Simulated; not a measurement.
# CH3F2NO: one molecule under many settings

Aim: run CH3F2NO under a spread of inputs, and see what each costs and gives.

Program: an electronic-structure code, Gaussian basis. Level of theory: the settings change from run to run. These are calculated values, not measurements.

**1. The molecule**

The geometry comes from an earlier relaxation with PBE0-D4 in a triple-zeta def2 set; it is a stationary point, not always the lowest conformer.

SMILES `NC(O)(F)F`, 8 atoms, charge 0, spin multiplicity 1.

Atoms are counted from 1 here; the program's logs count them from 0.

Bond lengths: N1–C2 1.402 Å, N1–H6 1.011 Å, N1–H7 1.011 Å, C2–O3 1.366 Å, C2–F4 1.357 Å, C2–F5 1.357 Å, O3–H8 0.965 Å. Angles: C2–N1–H6 110.1°, C2–N1–H7 110.1°, H6–N1–H7 109.6°, N1–C2–O3 113.6°, N1–C2–F4 109.2°, N1–C2–F5 109.2°, O3–C2–F4 109.2°, O3–C2–F5 109.2°, F4–C2–F5 106.2°, C2–O3–H8 108.7°.

**2. wB97X-V/def2-TZVP**

Set apart from the defaults: density fitting with cc-pVTZ-jkfit, a grid of angular degree 23.

Contents of in.yaml:

```yaml
crystal:
  periodic: [false, false, false]
  atoms:
    - {symbol: N, position_ang: [-0.091029, 1.172421, 0.018399]}
    - {symbol: C, position_ang: [0.248013, -0.169608, -0.205530]}
    - {symbol: O, position_ang: [-0.510301, -1.051636, 0.509810]}
    - {symbol: F, position_ang: [0.125641, -0.445987, -1.528096]}
    - {symbol: F, position_ang: [1.556604, -0.356674, 0.099840]}
    - {symbol: H, position_ang: [0.033201, 1.404505, 0.994854]}
    - {symbol: H, position_ang: [-1.052000, 1.337927, -0.249744]}
    - {symbol: H, position_ang: [-0.218029, -1.948146, 0.304668]}
basis:
  gaussian: {orbitals: def2-TZVP, fitting: {mean_field: cc-pVTZ-jkfit}, final_grid: {core_spheres: 8, valence_spheres: 7, degree: 23}}
hamiltonian: {xc: {name: wB97X-V}}
```

Launch:

```sh
$ dft run in.yaml --threads 2 --pin off --events-out ev --progress --plain --max-ram 4352MiB
```

The program printed:

```text
Functional definition: wB97X-V
  name "wB97X-V"
  cite "Mardirossian & Head-Gordon, Phys. Chem. Chem. Phys. 16, 9904 (2014) doi:10.1039/C3CP54374A"
  cite "Becke, J. Chem. Phys. 107, 8554 (1997) doi:10.1063/1.475007"
  cite "Vydrov & Van Voorhis, J. Chem. Phys. 133, 244103 (2010) doi:10.1063/1.3521275"
  parameter omega = 0.3/bohr
  parameter cx = 0.167
  parameter cx1 = 0.603
  parameter cx2 = 1.194
  parameter css0 = 0.556
  parameter css1 = -0.257
  parameter cos0 = 1.219
  parameter cos1 = -1.850
  parameter b = 6.0
  parameter c = 0.01
  exchange = spin_sum(e_x_unif_sr(omega)*poly(b97_u_x, 1 - cx, cx1, cx2)) + cx*exact_x_sr(omega) + exact_x_lr(omega)
  correlation = spin_sum(e_c_pw_same_spin*poly(b97_u_same, css0, css1))
      + integral(e_c_pw_opposite_spin*poly(b97_u_opposite, cos0, cos1)) + vv10(b, c)
485 factors; integrals over basis functions are off by at most 8.4e-1 eV
485 factors; integrals over basis functions are off by at most 4.0e-7 eV
mean field evaluation 1: about -10052.3038 eV, gradient 6.2e1 eV
mean field evaluation 2: about -10053.4980 eV, gradient 5.8e1 eV
mean field evaluation 4: about -10058.2962 eV, gradient 1.8e0 eV
mean field evaluation 8: about -10058.3052 eV, gradient 2.2e-2 eV
mean field -10058.30524950 eV, -369.6359001551 hartree, gradient 2.9e-5 eV, S^2 0.000000; 0 other end points of the search recorded, 0 dependent functions left out
reference -10058.30524827 eV, -369.6359001099 hartree; 21, 21 occupied and 152, 152 virtual orbitals, 485 factors
Total energy: -10058.30524827 eV, -369.6359001099 hartree
```

Run time: 3.3 s. Hardware: 2 threads of Arm Neoverse V1, shared host.

**3. SVWN5/aug-pcseg-2**

Options: charge -1, multiplicity 2, restricted open-shell orbitals, atoms shaken by 0.03 Å, a grid of angular degree 47.

Contents of in.yaml:

```yaml
crystal:
  periodic: [false, false, false]
  atoms:
    - {symbol: N, position_ang: [-0.089952, 1.214113, 0.030553]}
    - {symbol: C, position_ang: [0.251789, -0.155157, -0.212659]}
    - {symbol: O, position_ang: [-0.480675, -1.060273, 0.505444]}
    - {symbol: F, position_ang: [0.164085, -0.403169, -1.532567]}
    - {symbol: F, position_ang: [1.512124, -0.377712, 0.048005]}
    - {symbol: H, position_ang: [0.007396, 1.385107, 0.996412]}
    - {symbol: H, position_ang: [-1.044524, 1.354721, -0.242840]}
    - {symbol: H, position_ang: [-0.258678, -1.912278, 0.285169]}
basis:
  gaussian: {orbitals: aug-pcseg-2, final_grid: {core_spheres: 20, valence_spheres: 16, degree: 47}}
total_charge: -1
magnetization: {spin_polarized: false, initial_magnetization: 1}
hamiltonian: {xc: {name: SVWN5}}
output: {forces: true}
```

Same command.

The program printed, shortened:

```text
Functional definition: SVWN5
  name "SVWN5"
  cite "Dirac, Proc. Camb. Phil. Soc. 26, 376 (1930) doi:10.1017/S0305004100016108"
  cite "Slater, Phys. Rev. 81, 385 (1951) doi:10.1103/PhysRev.81.385"
  cite "Vosko, Wilk & Nusair, Can. J. Phys. 58, 1200 (1980) doi:10.1139/p80-159"
[...]
1160 factors; their error is unknown
[...]
mean field -9990.92998397 eV, -367.1599048155 hartree, gradient 7.3e-6 eV, S^2 0.750000; 10 other end points of the search recorded, 0 dependent functions left out
[...]
reference -9990.93000962 eV, -367.1599057578 hartree; 22, 21 occupied and 277, 278 virtual orbitals, 1160 factors
Total energy: -9990.93000962 eV, -367.1599057578 hartree
Atom 0 at    -0.089952     1.214113     0.030553 Å, force     1.014714    -1.731235    -1.626762 eV/Å
Atom 1 at     0.251789    -0.155157    -0.212659 Å, force    -1.376859     0.524208     0.279431 eV/Å
Atom 2 at    -0.480675    -1.060273     0.505444 Å, force    -1.629655     4.552148     0.913142 eV/Å
Atom 3 at     0.164085    -0.403169    -1.532567 Å, force    -0.720162    -0.082117    -0.908572 eV/Å
Atom 4 at     1.512124    -0.377712     0.048005 Å, force     2.443175     0.111046     0.816395 eV/Å
Atom 5 at     0.007396     1.385107     0.996412 Å, force     0.101764     0.485204     1.877597 eV/Å
Atom 6 at    -1.044524     1.354721    -0.242840 Å, force    -1.012838     0.257440    -0.226901 eV/Å
Atom 7 at    -0.258678    -1.912278     0.285169 Å, force     1.179860    -4.116695    -1.124331 eV/Å
Dipole moment:     0.689513     0.061493    -0.570930 e Å
```

Wall time 26 s (2 threads of Arm Neoverse V1, shared host); peak memory 1.2 GiB.

Largest force 4.921 eV/Å.

**4. B97M-V/cc-pVDZ**

Contents of in.yaml:

```yaml
crystal:
  periodic: [false, false, false]
  atoms:
    - {symbol: N, position_ang: [-0.091029, 1.172421, 0.018399]}
    - {symbol: C, position_ang: [0.248013, -0.169608, -0.205530]}
    - {symbol: O, position_ang: [-0.510301, -1.051636, 0.509810]}
    - {symbol: F, position_ang: [0.125641, -0.445987, -1.528096]}
    - {symbol: F, position_ang: [1.556604, -0.356674, 0.099840]}
    - {symbol: H, position_ang: [0.033201, 1.404505, 0.994854]}
    - {symbol: H, position_ang: [-1.052000, 1.337927, -0.249744]}
    - {symbol: H, position_ang: [-0.218029, -1.948146, 0.304668]}
basis:
  gaussian: {orbitals: cc-pVDZ}
hamiltonian: {xc: {name: B97M-V}}
output: {forces: true}
```

The command is unchanged.

The program printed, shortened:

```text
Functional definition: B97M-V
  name "B97M-V"
  cite "Mardirossian & Head-Gordon, J. Chem. Phys. 142, 074111 (2015) doi:10.1063/1.4907719"
  cite "Becke, J. Chem. Phys. 107, 8554 (1997) doi:10.1063/1.475007"
  cite "Vydrov & Van Voorhis, J. Chem. Phys. 133, 244103 (2010) doi:10.1063/1.3521275"
  # Of w^i u^j: cxij and so on, Table III.
[...]
  gx(w, u) = cx00 + cx01*u + cx02*u^2 + (cx10 + cx11*u)*w
  gss(w, u) = css00 + css02*u^2 + css10*w + (css32*w^3 + css42*w^4)*u^2
  gos(w, u) = cos00 + cos01*u + cos03*u^3 + cos10*w + cos32*w^3*u^2
[...]
      + integral(e_c_pw_mod_opposite_spin*gos(b97_w_opposite, b97_u_opposite)) + vv10(b, c)
959 factors; their error is unknown
[...]
mean field -10054.92938612 eV, -369.5118394640 hartree, gradient 5.9e-5 eV, S^2 0.000000; 0 other end points of the search recorded, 0 dependent functions left out
[...]
reference -10054.92941816 eV, -369.5118406413 hartree; 21, 21 occupied and 64, 64 virtual orbitals, 959 factors
Total energy: -10054.92941816 eV, -369.5118406413 hartree
Atom 0 at    -0.091029     1.172421     0.018399 Å, force     0.349633     0.016676    -0.306229 eV/Å
Atom 1 at     0.248013    -0.169608    -0.205530 Å, force    -0.241458     0.006145     0.211713 eV/Å
Atom 2 at    -0.510301    -1.051636     0.509810 Å, force    -0.189133     0.146073     0.157687 eV/Å
Atom 3 at     0.125641    -0.445987    -1.528096 Å, force    -0.018704    -0.008299    -0.235405 eV/Å
Atom 4 at     1.556604    -0.356674     0.099840 Å, force     0.230873     0.007149     0.048947 eV/Å
Atom 5 at     0.033201     1.404505     0.994854 Å, force    -0.107624    -0.059403     0.130400 eV/Å
Atom 6 at    -1.052000     1.337927    -0.249744 Å, force    -0.140498    -0.061954     0.092933 eV/Å
Atom 7 at    -0.218029    -1.948146     0.304668 Å, force     0.116912    -0.046387    -0.100046 eV/Å
Dipole moment:    -0.287937    -0.071263     0.256208 e Å
```

Wall time 5.5 s (2 threads of Arm Neoverse V1, shared host).

Largest force 0.465 eV/Å, dipole 1.88 D.

**5. SPW92/6-31G**

Options: charge +1, multiplicity 2, high accuracy.

in.yaml: that of step 4 with these lines changed.

```diff
@@ -12,4 +12,7 @@
 basis:
-  gaussian: {orbitals: cc-pVDZ}
-hamiltonian: {xc: {name: B97M-V}}
+  gaussian: {orbitals: 6-31G}
+total_charge: 1
+magnetization: {spin_polarized: true, initial_magnetization: 1}
+hamiltonian: {xc: {name: SPW92}}
+accuracy: high
 output: {forces: true}
```

The command is unchanged.

The program printed, shortened:

```text
Functional definition: SPW92
  name "SPW92"
  cite "Dirac, Proc. Camb. Phil. Soc. 26, 376 (1930) doi:10.1017/S0305004100016108"
  cite "Slater, Phys. Rev. 81, 385 (1951) doi:10.1103/PhysRev.81.385"
  cite "Perdew & Wang, Phys. Rev. B 45, 13244 (1992) doi:10.1103/PhysRevB.45.13244"
[...]
1266 factors; integrals over basis functions are off by at most 3.3e-9 eV
[...]
mean field -9971.92991871 eV, -366.4616652958 hartree, gradient 1.5e-8 eV, S^2 0.751678; 6 other end points of the search recorded, 0 dependent functions left out
[...]
reference -9971.92992030 eV, -366.4616653540 hartree; 21, 20 occupied and 30, 31 virtual orbitals, 1266 factors
Total energy: -9971.92992030 eV, -366.4616653540 hartree
Atom 0 at    -0.091029     1.172421     0.018399 Å, force    -1.331924    -1.465393     1.268846 eV/Å
Atom 1 at     0.248013    -0.169608    -0.205530 Å, force     1.379041    -1.041256    -0.310305 eV/Å
Atom 2 at    -0.510301    -1.051636     0.509810 Å, force    -1.307806     2.026118    -0.329713 eV/Å
Atom 3 at     0.125641    -0.445987    -1.528096 Å, force    -0.536798     0.075415    -1.421611 eV/Å
Atom 4 at     1.556604    -0.356674     0.099840 Å, force     1.214788     0.092596     0.345209 eV/Å
Atom 5 at     0.033201     1.404505     0.994854 Å, force     1.027463     1.282462     1.064927 eV/Å
Atom 6 at    -1.052000     1.337927    -0.249744 Å, force    -1.024932     1.104783    -1.099926 eV/Å
Atom 7 at    -0.218029    -1.948146     0.304668 Å, force     0.580168    -2.074726     0.482574 eV/Å
Dipole moment:    -0.577617     0.364089     0.442566 e Å
```

Run time: 4.4 s. Hardware: 2 threads of Arm Neoverse V1, shared host.

Largest force 2.434 eV/Å, ⟨S²⟩ 0.752.

**6. PBE0-DH/6-31++G****

in.yaml: that of step 5 with these lines changed.

```diff
@@ -12,7 +12,3 @@
 basis:
-  gaussian: {orbitals: 6-31G}
-total_charge: 1
-magnetization: {spin_polarized: true, initial_magnetization: 1}
-hamiltonian: {xc: {name: SPW92}}
-accuracy: high
-output: {forces: true}
+  gaussian: {orbitals: "6-31++G**"}
+hamiltonian: {xc: {name: PBE0-DH}}
```

Launched as before.

The program printed, shortened:

```text
Functional definition: PBE0-DH
  name "PBE0-DH"
  cite "Brémond & Adamo, J. Chem. Phys. 135, 024106 (2011) doi:10.1063/1.3604569"
  cite "Perdew, Burke & Ernzerhof, Phys. Rev. Lett. 77, 3865 (1996) doi:10.1103/PhysRevLett.77.3865"
[...]
984 factors; integrals over basis functions are off by at most 1.3e-3 eV
[...]
mean field -10042.97894862 eV, -369.0726689861 hartree, gradient 9.7e-6 eV, S^2 0.000000; 0 other end points of the search recorded, 0 dependent functions left out
5 core orbitals not correlated: weight in the atoms' cores, before any rotation towards them, 1.000 or more for the frozen orbitals, at most 0.000 for the correlated occupied ones
reference -10042.97898165 eV, -369.0726702000 hartree; 16, 16 occupied and 92, 92 virtual orbitals, 984 factors
second order -28.03403851 eV of doubles, -0.00000000 eV of singles
Total energy: -10046.48323646 eV, -369.2014491891 hartree
```

Run time: 2.9 s. Hardware: 2 threads of Arm Neoverse V1, shared host.

**7. PBE0/6-31G**

Set apart from the defaults: relativity set to none.

in.yaml: that of step 6 with these lines changed.

```diff
@@ -12,3 +12,4 @@
 basis:
-  gaussian: {orbitals: "6-31++G**"}
-hamiltonian: {xc: {name: PBE0-DH}}
+  gaussian: {orbitals: 6-31G}
+hamiltonian: {xc: {name: PBE0}, pseudopotentials: {relativity: none}}
+output: {forces: true}
```

Same command.

The program printed, shortened:

```text
Functional definition: PBE0
  name "PBE0"
  cite "Adamo & Barone, J. Chem. Phys. 110, 6158 (1999) doi:10.1063/1.478522"
  cite "Perdew, Burke & Ernzerhof, Phys. Rev. Lett. 77, 3865 (1996) doi:10.1103/PhysRevLett.77.3865"
  parent pbe
[...]
580 factors; integrals over basis functions are off by at most 2.4e-4 eV
[...]
mean field -10043.57096587 eV, -369.0944252188 hartree, gradient 1.4e-5 eV, S^2 0.000000; 0 other end points of the search recorded, 0 dependent functions left out
[...]
reference -10043.57097880 eV, -369.0944256939 hartree; 21, 21 occupied and 30, 30 virtual orbitals, 580 factors
Total energy: -10043.57097880 eV, -369.0944256939 hartree
Atom 0 at    -0.091029     1.172421     0.018399 Å, force    -0.627415    -0.369012     0.566087 eV/Å
Atom 1 at     0.248013    -0.169608    -0.205530 Å, force    -0.595382     1.667623     0.433650 eV/Å
Atom 2 at    -0.510301    -1.051636     0.509810 Å, force    -0.616715    -0.302697     0.558506 eV/Å
Atom 3 at     0.125641    -0.445987    -1.528096 Å, force    -0.242409    -0.494652    -1.979233 eV/Å
Atom 4 at     1.556604    -0.356674     0.099840 Å, force     1.954667    -0.358194     0.520847 eV/Å
Atom 5 at     0.033201     1.404505     0.994854 Å, force     0.267190     0.321131     0.090622 eV/Å
Atom 6 at    -1.052000     1.337927    -0.249744 Å, force    -0.069831     0.300384    -0.295283 eV/Å
Atom 7 at    -0.218029    -1.948146     0.304668 Å, force    -0.070105    -0.764583     0.104803 eV/Å
Dipole moment:    -0.341973    -0.148131     0.307613 e Å
```

Wall time 1.1 s (2 threads of Arm Neoverse V1, shared host).

Largest force 2.054 eV/Å, dipole 2.32 D.

**8. B2PLYP/def2-mTZVP**

in.yaml: that of step 7 with these lines changed.

```diff
@@ -12,4 +12,3 @@
 basis:
-  gaussian: {orbitals: 6-31G}
-hamiltonian: {xc: {name: PBE0}, pseudopotentials: {relativity: none}}
-output: {forces: true}
+  gaussian: {orbitals: def2-mTZVP}
+hamiltonian: {xc: {name: B2PLYP}}
```

Same command.

The program printed, shortened:

```text
Functional definition: B2PLYP
  name "B2PLYP"
  cite "Grimme, J. Chem. Phys. 124, 034108 (2006) doi:10.1063/1.2148954"
  cite "Becke, Phys. Rev. A 38, 3098 (1988) doi:10.1103/PhysRevA.38.3098"
  cite "Lee, Yang & Parr, Phys. Rev. B 37, 785 (1988) doi:10.1103/PhysRevB.37.785"
[...]
943 factors; integrals over basis functions are off by at most 1.1e-3 eV
[...]
mean field -10045.02191115 eV, -369.1477464744 hartree, gradient 9.7e-6 eV, S^2 0.000000; 0 other end points of the search recorded, 0 dependent functions left out
5 core orbitals not correlated: weight in the atoms' cores, before any rotation towards them, 1.000 or more for the frozen orbitals, at most 0.000 for the correlated occupied ones
reference -10045.02203022 eV, -369.1477508501 hartree; 16, 16 occupied and 88, 88 virtual orbitals, 943 factors
second order -29.35556628 eV of doubles, -0.00000000 eV of singles
Total energy: -10052.94803311 eV, -369.4390260840 hartree
```

Wall time 2.4 s (2 threads of Arm Neoverse V1, shared host).

**9. B97M-V/6-31G***

Set apart from the defaults: a grid of angular degree 11, a point charge of 0.50 e beside it.

in.yaml: that of step 8 with these lines changed.

```diff
@@ -12,3 +12,3 @@
 basis:
-  gaussian: {orbitals: def2-mTZVP}
-hamiltonian: {xc: {name: B2PLYP}}
+  gaussian: {orbitals: "6-31G*", final_grid: {core_spheres: 5, valence_spheres: 4, degree: 11}, point_charges: [{charge: 0.50, position_ang: [5.414, -0.119, -0.578]}]}
+hamiltonian: {xc: {name: B97M-V}}
```

Same command.

The program printed, shortened:

```text
Functional definition: B97M-V
  name "B97M-V"
  cite "Mardirossian & Head-Gordon, J. Chem. Phys. 142, 074111 (2015) doi:10.1063/1.4907719"
  cite "Becke, J. Chem. Phys. 107, 8554 (1997) doi:10.1063/1.475007"
  cite "Vydrov & Van Voorhis, J. Chem. Phys. 133, 244103 (2010) doi:10.1063/1.3521275"
  # Of w^i u^j: cxij and so on, Table III.
[...]
  gx(w, u) = cx00 + cx01*u + cx02*u^2 + (cx10 + cx11*u)*w
  gss(w, u) = css00 + css02*u^2 + css10*w + (css32*w^3 + css42*w^4)*u^2
  gos(w, u) = cos00 + cos01*u + cos03*u^3 + cos10*w + cos32*w^3*u^2
[...]
      + integral(e_c_pw_mod_opposite_spin*gos(b97_w_opposite, b97_u_opposite)) + vv10(b, c)
870 factors; their error is unknown
[...]
mean field -10053.95641105 eV, -369.4760832895 hartree, gradient 5.6e-5 eV, S^2 0.000000; 0 other end points of the search recorded, 0 dependent functions left out
reference -10053.95645679 eV, -369.4760849706 hartree; 21, 21 occupied and 60, 60 virtual orbitals, 870 factors
Total energy: -10053.95645679 eV, -369.4760849706 hartree
```

It took 2.9 s on 2 threads of Arm Neoverse V1, shared host.

**10. CAM-B3LYP/def2-TZVPP**

Set apart from the defaults: charge +1, multiplicity 2, restricted open-shell orbitals, D3(BJ) dispersion, the search for lower states set to off.

in.yaml: that of step 9 with these lines changed.

```diff
@@ -12,3 +12,7 @@
 basis:
-  gaussian: {orbitals: "6-31G*", final_grid: {core_spheres: 5, valence_spheres: 4, degree: 11}, point_charges: [{charge: 0.50, position_ang: [5.414, -0.119, -0.578]}]}
-hamiltonian: {xc: {name: B97M-V}}
+  gaussian: {orbitals: def2-TZVPP}
+total_charge: 1
+magnetization: {spin_polarized: false, initial_magnetization: 1}
+hamiltonian: {xc: {name: CAM-B3LYP}, dispersion: d3bj}
+scf: {lower_state_search: off}
+output: {forces: true}
```

Same command.

The program printed, shortened:

```text
Functional definition: CAM-B3LYP
  name "CAM-B3LYP"
  cite "Yanai, Tew & Handy, Chem. Phys. Lett. 393, 51 (2004) doi:10.1016/j.cplett.2004.06.011"
  cite "Iikura, Tsuneda, Yanai & Hirao, J. Chem. Phys. 115, 3540 (2001) doi:10.1063/1.1383587"
  cite "Becke, Phys. Rev. A 38, 3098 (1988) doi:10.1103/PhysRevA.38.3098"
  cite "Lee, Yang & Parr, Phys. Rev. B 37, 785 (1988) doi:10.1103/PhysRevB.37.785"
  cite "Vosko, Wilk & Nusair, Can. J. Phys. 58, 1200 (1980) doi:10.1139/p80-159"
[...]
  # Exact exchange under (alpha + beta erf(omega r))/r, Becke's under what is left of 1/r.
[...]
975 factors; their error is unknown
225 factors; integrals over basis functions are off by at most 8.2e-6 eV
[...]
mean field -10047.26127447 eV, -369.2300415586 hartree, gradient 5.1e-6 eV, S^2 0.750000; 0 other end points of the search recorded, 0 dependent functions left out
[...]
Total energy: -10047.33545056 eV, -369.2327674796 hartree
Atom 0 at    -0.091029     1.172421     0.018399 Å, force    -2.138506    -0.739914     1.911109 eV/Å
Atom 1 at     0.248013    -0.169608    -0.205530 Å, force     2.473894    -5.768704    -1.851663 eV/Å
Atom 2 at    -0.510301    -1.051636     0.509810 Å, force    -0.066938     2.782214    -0.099309 eV/Å
Atom 3 at     0.125641    -0.445987    -1.528096 Å, force    -0.022652     0.967300     0.681603 eV/Å
Atom 4 at     1.556604    -0.356674     0.099840 Å, force    -0.729398     0.926562    -0.124599 eV/Å
Atom 5 at     0.033201     1.404505     0.994854 Å, force     0.977945     1.155304     0.678210 eV/Å
Atom 6 at    -1.052000     1.337927    -0.249744 Å, force    -0.597126     1.059009    -1.128237 eV/Å
Atom 7 at    -0.218029    -1.948146     0.304668 Å, force     0.102783    -0.381770    -0.067115 eV/Å
Dipole moment:    -0.553146     0.827835     0.440086 e Å
Checks for a lower state left out: stability, starts, cluster_reference, orbital_swaps, neighbouring_geometries, increment
```

It took 5.5 s on 2 threads of Arm Neoverse V1, shared host; peak memory 0.48 GiB.

Largest force 6.544 eV/Å.

**11. The runs in one table**

```tsv
level	charge	multiplicity	geometry	functions	energy (eV)	time
wB97X-V/def2-TZVP	0	1	relaxed	173	-10058.305	3.3 s
SVWN5/aug-pcseg-2	-1	2	shaken	299	-9990.930	26 s
B97M-V/cc-pVDZ	0	1	relaxed	85	-10054.929	5.5 s
SPW92/6-31G	1	2	relaxed	51	-9971.930	4.4 s
PBE0-DH/6-31++G**	0	1	relaxed	113	-10046.483	2.9 s
PBE0/6-31G	0	1	relaxed	51	-10043.571	1.1 s
B2PLYP/def2-mTZVP	0	1	relaxed	109	-10052.948	2.4 s
B97M-V/6-31G*	0	1	relaxed, point charge	81	-10053.956	2.9 s
CAM-B3LYP/def2-TZVPP	1	2	relaxed	197	-10047.335	5.5 s
```

**12. Results**

| quantity | value |
| --- | --- |
| runs | 9 |
| quickest | PBE0/6-31G, 1.1 s |
| slowest | SVWN5/aug-pcseg-2, 26 s |
| spread of total energies, same state and geometry | 14.7 eV |
| dipole, same state and geometry | 1.88 to 2.32 D |

SVWN5/aug-pcseg-2 took 24 times as long as PBE0/6-31G. The jobs differ in tasks and options as well as level. Total energies at one charge and spin differ by 15 eV between levels, so only differences within one level mean anything. At the PBE0-D4/def2-TZVP geometry and in the same state, runs without warnings or point charges leave forces up to 2.05 eV/Å (PBE0/6-31G).
